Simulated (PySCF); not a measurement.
**SVWN5/6-31G run of BH3 (SMILES [H]B([H])[H])**

What is the energy change on altering one bond length of BH3 at SVWN5/6-31G? 

The calculation is run with PySCF 2.14.0.

12 further runs of the same task are left out: 1 that didn't finish, 11 set aside as unsound or not needed.

## (1) The structure to begin with

The species is BH3 (4 atoms), meant as a singlet with charge 0. SMILES: `[H]B([H])[H]`. The shape is that of a GFN2-xTB optimisation.

Bond lengths: B1–H2 1.164 Å, B1–H3 1.165 Å, B1–H4 1.165 Å. Angles: H2–B1–H3 120.0°, H2–B1–H4 120.0°, H3–B1–H4 120.0°.

## (2) The energy at SVWN5/6-31G

input.xyz

```xyz
4

B      0.000060     0.000030    -0.001400
H      1.163870    -0.030320     0.015280
H     -0.555340     1.023410    -0.018650
H     -0.608600    -0.993120     0.004770
```

input.py

```python
# BH3
from pyscf import gto, dft

molecule = gto.M(
    atom='input.xyz',
    max_memory=1860,
    basis='6-31g',
    spin=0,
    verbose=4,
)

mf = dft.RKS(molecule)
mf.xc = 'svwn'
mf.conv_tol = 1e-10
mf.grids.level = 5
mf.kernel()
if not mf.converged:
    mf = mf.newton().run(mf.mo_coeff, mf.mo_occ)

energy = mf.e_tot
print('Final energy', energy)
```

Started as:

```
$ OMP_NUM_THREADS=1 python input.py
```

Standard output:

```text
PySCF version 2.14.0

[INPUT] num. atoms = 4
[INPUT] num. electrons = 8
[INPUT] charge = 0
[INPUT] spin (= nelec alpha-beta = 2S) = 0
[INPUT] symmetry False subgroup None
[INPUT] Mole.unit = angstrom
[INPUT] Symbol           X                Y                Z      unit          X                Y                Z       unit  Magmom
[INPUT]  1 B      0.000060000000   0.000030000000  -0.001400000000 AA    0.000113383567   0.000056691784  -0.002645616574 Bohr   0.0
[INPUT]  2 H      1.163870000000  -0.030320000000   0.015280000000 AA    2.199395544598  -0.057296496097   0.028875015183 Bohr   0.0
[INPUT]  3 H     -0.555340000000   1.023410000000  -0.018650000000 AA   -1.049440506016   1.933964613141  -0.035243392223 Bohr   0.0
[INPUT]  4 H     -0.608600000000  -0.993120000000   0.004770000000 AA   -1.150087319410  -1.876724808828   0.009013993614 Bohr   0.0

nuclear repulsion = 7.60308191129664
number of shells = 11
number of NR pGTOs = 34
number of NR cGTOs = 15
basis = 6-31g
ecp = {}

******** <class 'pyscf.dft.rks.RKS'> ********
method = RKS
initial guess = minao
damping factor = 0
level_shift factor = 0
DIIS = <class 'pyscf.scf.diis.CDIIS'>
diis_start_cycle = 1
diis_space = 8
diis_damp = 0
SCF conv_tol = 1e-10
SCF conv_tol_grad = None
SCF max_cycles = 50
direct_scf = True
direct_scf_tol = 1e-13
XC library pyscf.dft.libxc version 7.0.0
    S. Lehtola, C. Steigemann, M. J.T. Oliveira, and M. A.L. Marques.,  SoftwareX 7, 1–5 (2018)
XC functionals = svwn
    P. A. M. Dirac.,  Math. Proc. Cambridge Philos. Soc. 26, 376 (1930)
    F. Bloch.,  Z. Phys. 57, 545 (1929)
    S. H. Vosko, L. Wilk, and M. Nusair.,  Can. J. Phys. 58, 1200 (1980)
radial grids:
    Treutler-Ahlrichs [JCP 102, 346 (1995); DOI:10.1063/1.469408] (M4) radial grids

becke partition: Becke, JCP 88, 2547 (1988); DOI:10.1063/1.454033
pruning grids: <function nwchem_prune>
grids dens level: 5
symmetrized grids: False
atomic radii adjust function: <function treutler_atomic_radii_adjust>
small_rho_cutoff = 0
Set gradient conv threshold to 1e-05
Initial guess from minao.
tot grids = 113784
init E= -26.0466435802
  HOMO = -0.379669171218115  LUMO = -0.156585578840353  gap/eV = 6.07041
cycle= 1 E= -26.2445300904862  delta_E= -0.198  |g|= 0.144  |ddm|= 1.45
  HOMO = -0.275709442913931  LUMO = -0.0794509762933533  gap/eV = 5.34046
cycle= 2 E= -26.2485972001959  delta_E= -0.00407  |g|= 0.114  |ddm|= 0.32
  HOMO = -0.305812265904542  LUMO = -0.111135859206843  gap/eV = 5.29741
cycle= 3 E= -26.2537045904847  delta_E= -0.00511  |g|= 0.0111  |ddm|= 0.144
  HOMO = -0.307648569181639  LUMO = -0.11081651120428  gap/eV = 5.35607
cycle= 4 E= -26.2537469375006  delta_E= -4.23e-05  |g|= 0.00019  |ddm|= 0.0136
  HOMO = -0.307635985448681  LUMO = -0.11082552797763  gap/eV = 5.35549
cycle= 5 E= -26.2537469486201  delta_E= -1.11e-08  |g|= 1.26e-05  |ddm|= 0.000173
  HOMO = -0.307636421783355  LUMO = -0.110826890017105  gap/eV = 5.35546
cycle= 6 E= -26.2537469486853  delta_E= -6.52e-11  |g|= 3.17e-06  |ddm|= 1.42e-05
  HOMO = -0.30763659232177  LUMO = -0.110827202797815  gap/eV = 5.35546
Extra cycle  E= -26.2537469486905  delta_E= -5.2e-12  |g|= 1.7e-06  |ddm|= 5.32e-06
converged SCF energy = -26.2537469486905
Final energy -26.25374694869051
```

It took 1.3 s on 1 thread of Arm Neoverse V1, shared host; peak memory 0.13 GiB.

## (3) The distorted shape at the same level

input.py

```python
from pyscf import gto, dft

system = gto.M(
    atom='''
B      0.999772    -1.842040     0.029650
H      2.163582    -1.872390     0.046330
H     -0.555340     1.023410    -0.018650
H      0.391112    -2.835190     0.035820
''',
    charge=0,
    verbose=3,
    spin=0,
    max_memory=1860,
    basis='6-31g',
)

mf = dft.RKS(system)
mf.xc = 'svwn'
mf.conv_tol = 1e-10
mf.grids.level = 5
mf.kernel()
if not mf.converged:
    mf = mf.newton().run(mf.mo_coeff, mf.mo_occ)

etot = mf.e_tot
print(f'total energy: {etot:.8f} hartree')
```

Started as:

```
$ OMP_NUM_THREADS=1 python input.py
```

Standard output:

```text
converged SCF energy = -26.054859396623
total energy: -26.05485940 hartree
```

It took 1.8 s on 1 thread of Arm Neoverse V1, shared host; peak memory 0.13 GiB.

## (4) What came out

Level: SVWN5/6-31G.

```
                                                         quantity         value
                                        first shape: total energy  -26.25375 Eh
                                       first shape: dipole moment        0.00 D
                                         first shape: HOMO energy      -8.37 eV
                                         first shape: LUMO energy      -3.02 eV
                                       first shape: HOMO–LUMO gap       5.36 eV
                                    distorted shape: total energy  -26.05486 Eh
                                   distorted shape: dipole moment        2.42 D
                                     distorted shape: HOMO energy      -5.22 eV
                                     distorted shape: LUMO energy      -4.11 eV
                                   distorted shape: HOMO–LUMO gap       1.12 eV
energy change with the B1–H3 bond stretched from 1.165 to 3.261 Å      5.412 eV
```

What this shows: One bond (distorted shape) is far stretched, which a spin-restricted single reference describes badly; a broken-symmetry solution may lie lower. With the B1–H3 bond stretched from 1.165 to 3.261 Å the energy rises by 5.41 eV (125 kcal/mol). The first shape isn't relaxed at this level, so the change isn't measured from a minimum. A restricted reference can't describe the breaking bond well at this length.
